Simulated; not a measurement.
We consider rock-salt EuTe, described by LDA (plane waves, PAW).

Run with plane-wave cutoff 520 eV, 14×14×14 k mesh, Fermi–Dirac smearing 0.05 eV, spin-polarised with parallel moments, scalar-relativistic PAW data made under PBE.

Energies at three volumes about the minimum:

```
V (Å³/atom)  E − E_lowest (meV/atom)
-----------  -----------------------
30.635                          1.77
31.260                          0.00
31.885                          1.65
```

Fit a parabola by hand: where is the minimum, and what is the bulk modulus?

Slopes: (0.00 − 1.77)/(31.260 − 30.635) = -2.832 and (1.65 − 0.00)/(31.885 − 31.260) = 2.640 meV/Å³. Curvature E″ = 2 × (2.640 − (-2.832))/(31.885 − 30.635) = 8.755 meV/Å⁶. From the middle of the first interval, the slope vanishes at V0 = 30.9475 − (-2.832)/8.755 = 31.271 Å³/atom. B = V0 E″ = 31.271 × 8.755 meV/Å³ × 0.1602 GPa per meV/Å³ = 43.9 GPa. The full Birch–Murnaghan fit to all volumes gives V0 = 31.260 Å³/atom and B0 = 43.7 GPa.

Measured, for comparison: equilibrium volume per atom 35.90 Å³/atom (temperature not stated, no zero-point or thermal correction; as tabulated in Söllinger et al. (2010), arXiv:0907.3836). Computed (rounded) less measured: equilibrium volume per atom -12.9 %. For the largest miss, another phase or state or a fault of the measured value is possible beside the level's own.

Note: the parallel moments were assumed, whereas real EuTe orders antiferromagnetically at low temperature. The 4f shell is treated without U or exact exchange, and this run comes out metallic, whereas real EuTe is a semiconductor; the volume and bulk modulus belong to that metallic state.
